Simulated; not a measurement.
# AlSiH (singlet): trial inputs and their diagnosis at angle Al2–Si1–H3 = 157.5°

3 inputs are run for AlSiH (singlet) as typed; the log has to tell whether the result can be used and what must change.

The runs use an electronic-structure code, Gaussian basis; the settings change from run to run.

17 further runs of the same task are left out: 2 for a known fault of the program, 9 that didn't finish, 6 set aside as unsound or not needed.

## (1) The geometry

The geometry derives from a PBE0/def2-TZVP stationary point (not a proven minimum). One angle is set to the value named; bond lengths are kept.

3 atoms, charge 0, spin multiplicity 1.

Atoms are counted from 1 here; the program's logs count them from 0.

Bond lengths: Si1–Al2 2.647 Å, Si1–H3 1.545 Å. Angles: Al2–Si1–H3 157.5°.

Coordinates:

```xyz
3
AlHSi
Si    0.00000    0.09437    0.44167
Al    0.00000   -1.53255   -1.64571
H     0.00000    1.43818    1.20404
```

## (2) Try 1

Input file in.yaml:

```yaml
crystal:
  periodic: [false, false, false]
  atoms:
    - {symbol: Si, position_ang: [0.000000, -1.532553, -1.645712]}
    - {symbol: Al, position_ang: [0.000000, -1.532553, -1.645712]}
    - {symbol: H, position_ang: [0.000000, 1.438180, 1.204037]}
basis:
  gaussian: {orbitals: cc-pVTZ}
magnetization: {spin_polarized: false}
hamiltonian: {pseudopotentials: {relativity: scalar}}
correlation: {method: bccd_t, electrons: outside_noble_gas}
```

On the command line:

```bash
dft run in.yaml --threads 1 --pin off --events-out ev --progress --plain --max-ram 2393MiB
```

Standard output:

```text
Error: two nuclei lie on one point
```

Wall time 0.03 s (1 thread of Intel Xeon Platinum 8375C at 2.90GHz, shared host).

What is wrong: The run was refused. One atom lies on top of another. The shortest distance is 0.00 Å, against 1.54 Å in the geometry of step 1. Cure: restore its position.

## (3) Try 2

Input file in.yaml:

```yaml
crystal:
  periodic: [false, false, false]
  atoms:
    - {symbol: Si, position_ang: [0.050000, -1.482553, -1.595712]}
    - {symbol: Al, position_ang: [0.000000, -1.532553, -1.645712]}
    - {symbol: H, position_ang: [0.000000, 1.438180, 1.204037]}
basis:
  gaussian: {orbitals: 6-31G}
correlation: {method: fic_nevpt4_sd, electrons: valence, active_space: {window: {electrons: 2, orbitals: 5}}}
```

Launched as before.

Standard output, shortened:

```text
Functional definition: HF
  name "HF"
  cite "Fock, Z. Phys. 61, 126 (1930) doi:10.1007/BF01340294"
  parent pbe
[...]
323 factors; integrals over basis functions are off by at most 3.2e-4 eV
[...]
a density is far from that of the atoms, so the factors are made again for it
376 factors; integrals over basis functions are off by at most 5.7e-6 eV
[...]
mean field 4236.48634094 eV, 155.6880014359 hartree, gradient 2.7e-6 eV, S^2 0.000000; 3 other end points of the search recorded, 0 dependent functions left out; unrestricted orbitals would lower it
reference 4236.48634094 eV, 155.6880014359 hartree; 14, 14 occupied and 14, 14 virtual orbitals, 376 factors
state 4233.74373412 eV, 155.5872124942 hartree
state 4233.74373412 eV, 155.5872124942 hartree; corrected 4233.53078540 eV, 155.5793867732 hartree
WARN: 3 active orbitals are nearly empty or full. The corrections depend on them more than the energy does, and are more stable in an active space without them
WARN: the results are in doubt because the cores aren't held out of the active space
Total energy: 4233.53078540 eV, 155.5793867732 hartree
In doubt: the cores aren't held out of the active space
```

Wall time 12 s (1 thread of Intel Xeon Platinum 8375C at 2.90GHz, shared host).

Diagnosis: The run converged, which proves nothing about the input. One atom lies on top of another. The shortest distance is 0.09 Å, against 1.54 Å in the geometry of step 1. Its energy belongs to another geometry. To mend it, restore its position.

## (4) Try 3

Input file in.yaml:

```yaml
crystal:
  periodic: [false, false, false]
  atoms:
    - {symbol: Si, position_ang: [0.000000, 0.178337, 0.834633]}
    - {symbol: Al, position_ang: [0.000000, -2.896065, -3.109902]}
    - {symbol: H, position_ang: [0.000000, 2.717729, 2.275269]}
basis:
  gaussian: {orbitals: "6-31++G**"}
magnetization: {spin_polarized: true, initial_magnetization: 0}
correlation: {method: ccsd, electrons: outside_noble_gas}
accuracy: high
scf: {lower_state_search: light}
```

The command is unchanged.

Standard output:

```text
Functional definition: HF
  name "HF"
  cite "Fock, Z. Phys. 61, 126 (1930) doi:10.1007/BF01340294"
  parent pbe
  exchange = exact_x
  correlation = 0
831 factors; integrals over basis functions are off by at most 3.5e-9 eV
mean field evaluation 1: about -14449.7200 eV, gradient 6.7e0 eV
mean field evaluation 2: about -14449.7262 eV, gradient 6.7e0 eV
mean field evaluation 4: about -14450.8913 eV, gradient 1.2e0 eV
mean field evaluation 8: about -14451.0507 eV, gradient 2.7e-1 eV
mean field evaluation 16: about -14451.0666 eV, gradient 1.7e-8 eV
mean field evaluation 32: about -14454.4660 eV, gradient 5.7e-2 eV
mean field evaluation 64: about -14454.0894 eV, gradient 1.9e-1 eV
mean field evaluation 96: about -14451.6492 eV, gradient 1.0e0 eV
mean field evaluation 128: about -14454.4869 eV, gradient 4.7e-4 eV
mean field evaluation 160: about -14451.0666 eV, gradient 1.2e-4 eV
mean field evaluation 192: about -14454.1286 eV, gradient 6.4e-4 eV
mean field evaluation 224: about -14454.4665 eV, gradient 3.0e-2 eV
mean field evaluation 256: about -14454.3958 eV, gradient 2.9e0 eV
mean field evaluation 288: about -14454.4848 eV, gradient 1.3e-1 eV
mean field evaluation 320: about -14451.9022 eV, gradient 5.7e0 eV
mean field evaluation 352: about -14454.4710 eV, gradient 8.4e-2 eV
mean field evaluation 384: about -14454.2836 eV, gradient 1.9e0 eV
mean field evaluation 416: about -14454.4791 eV, gradient 2.6e-1 eV
mean field evaluation 448: about -14454.4665 eV, gradient 7.9e-4 eV
mean field evaluation 480: about -14451.1598 eV, gradient 7.0e0 eV
mean field evaluation 512: about -14453.3018 eV, gradient 3.5e0 eV
mean field evaluation 544: about -14454.4295 eV, gradient 2.9e-1 eV
mean field evaluation 576: about -14453.5292 eV, gradient 4.6e0 eV
mean field evaluation 608: about -14445.2315 eV, gradient 1.6e1 eV
mean field evaluation 640: about -14454.4868 eV, gradient 4.8e-3 eV
mean field evaluation 672: about -14454.2254 eV, gradient 2.3e0 eV
mean field evaluation 704: about -14454.1145 eV, gradient 1.5e-1 eV
mean field evaluation 736: about -14454.3493 eV, gradient 6.7e-2 eV
mean field evaluation 768: about -14454.4232 eV, gradient 1.2e-1 eV
mean field evaluation 800: about -14454.4767 eV, gradient 3.4e-1 eV
mean field evaluation 832: about -14454.1193 eV, gradient 2.4e-2 eV
mean field evaluation 864: about -14454.4522 eV, gradient 6.5e-1 eV
mean field evaluation 896: about -14453.7219 eV, gradient 2.6e-1 eV
mean field evaluation 928: about -14453.7081 eV, gradient 2.9e-2 eV
mean field evaluation 960: about -14454.0936 eV, gradient 6.1e-1 eV
mean field evaluation 992: about -14454.2652 eV, gradient 3.0e0 eV
mean field evaluation 1024: about -14454.0696 eV, gradient 3.8e-1 eV
mean field evaluation 1056: about -14454.1271 eV, gradient 2.9e-2 eV
mean field evaluation 1088: about -14454.4657 eV, gradient 7.9e-3 eV
mean field evaluation 1120: about -14454.3612 eV, gradient 1.0e-1 eV
mean field evaluation 1152: about -14454.3729 eV, gradient 8.8e-1 eV
mean field evaluation 1184: about -14454.4859 eV, gradient 1.2e-2 eV
mean field evaluation 1216: about -14453.9358 eV, gradient 8.0e-2 eV
mean field evaluation 1248: about -14453.9819 eV, gradient 9.2e-2 eV
mean field evaluation 1280: about -14452.7603 eV, gradient 1.4e-1 eV
mean field evaluation 1312: about -14452.7668 eV, gradient 8.1e-2 eV
mean field evaluation 1344: about -14452.6901 eV, gradient 5.6e-2 eV
mean field evaluation 1376: about -14452.6819 eV, gradient 8.4e-2 eV
mean field evaluation 1408: about -14453.5478 eV, gradient 3.2e0 eV
mean field evaluation 1440: about -14452.7304 eV, gradient 8.2e-2 eV
mean field evaluation 1472: about -14452.7709 eV, gradient 1.1e-1 eV
mean field evaluation 1504: about -14448.8897 eV, gradient 5.7e0 eV
mean field evaluation 1536: about -14452.5683 eV, gradient 3.7e0 eV
mean field evaluation 1568: about -14451.8113 eV, gradient 1.5e0 eV
mean field evaluation 1600: about -14453.9444 eV, gradient 3.7e0 eV
mean field evaluation 1632: about -14454.3266 eV, gradient 1.5e-2 eV
mean field evaluation 1664: about -14453.9385 eV, gradient 1.9e-3 eV
mean field evaluation 1696: about -14453.9341 eV, gradient 9.5e-2 eV
mean field evaluation 1728: about -14453.9414 eV, gradient 3.9e-3 eV
mean field evaluation 1760: about -14453.6635 eV, gradient 9.2e-1 eV
mean field evaluation 1792: about -14453.7023 eV, gradient 4.0e-2 eV
mean field evaluation 1824: about -14453.6930 eV, gradient 1.2e-2 eV
mean field evaluation 1856: about -14454.3733 eV, gradient 4.1e-1 eV
mean field evaluation 1888: about -14453.9919 eV, gradient 7.4e-1 eV
mean field evaluation 1920: about -14451.3074 eV, gradient 4.5e0 eV
mean field evaluation 1952: about -14452.6712 eV, gradient 5.2e-1 eV
mean field evaluation 1984: about -14452.7049 eV, gradient 8.6e-3 eV
mean field evaluation 2016: about -14452.7066 eV, gradient 5.2e-1 eV
mean field evaluation 2048: about -14452.9954 eV, gradient 2.6e-2 eV
mean field evaluation 2080: about -14449.7317 eV, gradient 4.2e0 eV
mean field evaluation 2112: about -14450.2424 eV, gradient 8.0e0 eV
mean field evaluation 2144: about -14451.8900 eV, gradient 9.8e0 eV
mean field evaluation 2176: about -14445.3609 eV, gradient 1.7e1 eV
mean field evaluation 2208: about -14449.9905 eV, gradient 9.3e0 eV
mean field evaluation 2240: about -14454.4579 eV, gradient 2.4e-4 eV
mean field evaluation 2272: about -14453.6940 eV, gradient 3.0e-4 eV
mean field -14454.48687324 eV, -531.1925949884 hartree, gradient 1.4e-8 eV, S^2 1.890811; 52 other end points of the search recorded, 0 dependent functions left out
determinant -14454.48687324 eV, -531.1925949884 hartree, with singles and doubles -14457.38539695 eV, -531.2991137700 hartree
determinant -14454.47974557 eV, -531.1923330513 hartree, with singles and doubles -14457.36653503 eV, -531.2984206074 hartree
determinant -14454.46899820 eV, -531.1919380930 hartree, with singles and doubles -14457.35705531 eV, -531.2980722341 hartree
determinant -14454.46650804 eV, -531.1918465812 hartree, with singles and doubles -14457.37855479 eV, -531.2988623252 hartree
determinant -14454.46586254 eV, -531.1918228595 hartree, with singles and doubles -14457.35313424 eV, -531.2979281375 hartree
determinant -14454.46273289 eV, -531.1917078470 hartree, with singles and doubles -14457.36755048 eV, -531.2984579245 hartree
determinant -14454.45788240 eV, -531.1915295946 hartree, with singles and doubles -14457.36254682 eV, -531.2982740432 hartree
determinant -14454.38260440 eV, -531.1887631791 hartree, with singles and doubles -14457.17048862 eV, -531.2912160347 hartree
determinant -14454.32780224 eV, -531.1867492369 hartree, with singles and doubles -14457.10395203 eV, -531.2887708600 hartree
determinant -14454.32539879 eV, -531.1866609117 hartree, with singles and doubles -14457.10417165 eV, -531.2887789309 hartree
determinant -14454.12864889 eV, -531.1794304865 hartree, with singles and doubles -14457.07902661 eV, -531.2878548679 hartree
determinant -14454.12792600 eV, -531.1794039208 hartree, with singles and doubles -14457.07726215 eV, -531.2877900252 hartree
determinant -14454.11660469 eV, -531.1789878702 hartree, with singles and doubles -14457.06677832 eV, -531.2874047515 hartree
determinant -14454.11442293 eV, -531.1789076921 hartree, with singles and doubles -14457.06450439 eV, -531.2873211860 hartree
determinant -14454.01785376 eV, -531.1753588407 hartree, with singles and doubles -14456.85744678 eV, -531.2797119592 hartree
determinant -14454.00140367 eV, -531.1747543108 hartree, with singles and doubles -14456.84989898 eV, -531.2794345826 hartree
determinant -14453.94140862 eV, -531.1725495335 hartree, with singles and doubles -14456.77934155 eV, -531.2768416450 hartree
determinant -14453.93932726 eV, -531.1724730450 hartree, with singles and doubles -14456.77730156 eV, -531.2767666769 hartree
determinant -14453.93853403 eV, -531.1724438942 hartree, with singles and doubles -14456.77695592 eV, -531.2767539746 hartree
determinant -14453.93412912 eV, -531.1722820168 hartree, with singles and doubles -14456.77222805 eV, -531.2765802287 hartree
determinant -14453.71191228 eV, -531.1641156985 hartree, with singles and doubles -14456.58682739 eV, -531.2697668800 hartree
determinant -14453.70747584 eV, -531.1639526623 hartree, with singles and doubles -14456.57528709 eV, -531.2693427817 hartree
determinant -14453.69395100 eV, -531.1634556338 hartree, with singles and doubles -14456.56229886 eV, -531.2688654733 hartree
determinant -14453.68889378 eV, -531.1632697841 hartree, with singles and doubles -14456.56675224 eV, -531.2690291319 hartree
determinant -14452.99251520 eV, -531.1376783433 hartree, with singles and doubles -14457.33760115 eV, -531.2973573069 hartree
determinant -14452.78770928 eV, -531.1301518648 hartree, with singles and doubles -14456.07121036 eV, -531.2508183039 hartree
determinant -14452.71893244 eV, -531.1276243625 hartree, with singles and doubles -14455.92065845 eV, -531.2452856231 hartree
determinant -14452.70474023 eV, -531.1271028085 hartree, with singles and doubles -14455.99606365 eV, -531.2480567131 hartree
determinant -14452.68178573 eV, -531.1262592462 hartree, with singles and doubles -14456.02694939 eV, -531.2491917432 hartree
determinant -14452.67708847 eV, -531.1260866248 hartree, with singles and doubles -14455.96985358 eV, -531.2470935106 hartree
determinant -14452.67339791 eV, -531.1259509993 hartree, with singles and doubles -14455.94632847 eV, -531.2462289788 hartree
determinant -14451.32408861 eV, -531.0763647971 hartree, with singles and doubles -14454.34445184 eV, -531.1873610985 hartree
determinant -14454.48687324 eV, -531.1925949884 hartree, with singles and doubles -14457.44457821 eV, -531.3012886412 hartree
determinant -14454.47974557 eV, -531.1923330513 hartree, with singles and doubles -14457.42165014 eV, -531.3004460501 hartree
determinant -14454.46899820 eV, -531.1919380930 hartree, with singles and doubles -14457.41173905 eV, -531.3000818243 hartree
determinant -14454.46650804 eV, -531.1918465812 hartree, with singles and doubles -14457.43339400 eV, -531.3008776292 hartree
determinant -14454.46586254 eV, -531.1918228595 hartree, with singles and doubles -14457.40838497 eV, -531.2999585643 hartree
determinant -14454.46273289 eV, -531.1917078470 hartree, with singles and doubles -14457.42942336 eV, -531.3007317108 hartree
Error: SIGTERM received: run cancelled behind 2292 evaluations of the mean field
```

Run time: 80 s. Hardware: 1 thread of Intel Xeon Platinum 8375C at 2.90GHz, shared host.

Diagnosis: The run was cut at its time limit. The coordinates are scaled by the bohr-ångström factor. The shortest distance is 2.92 Å, against 1.54 Å in the geometry of step 1. To mend it, restore the coordinates in ångström.

## (5) How the runs ended

| try | level | ended | cause | time |
| --- | --- | --- | --- | --- |
| 1 | BCCD(T) on RHF/cc-pVTZ | refused | one atom lies on top of another | 0.03 s |
| 2 | NEVPT4(SD)(2,5)/6-31G | converged | one atom lies on top of another | 12 s |
| 3 | CCSD on UHF/6-31++G** | cut at its time limit | the coordinates are scaled by the bohr-ångström factor | 80 s |

1 refused, 1 converged, 1 cut at its time limit. The input that converges on a wrong geometry or spin is the dangerous one: no error points at it, so geometry and ⟨S²⟩ have to be checked.
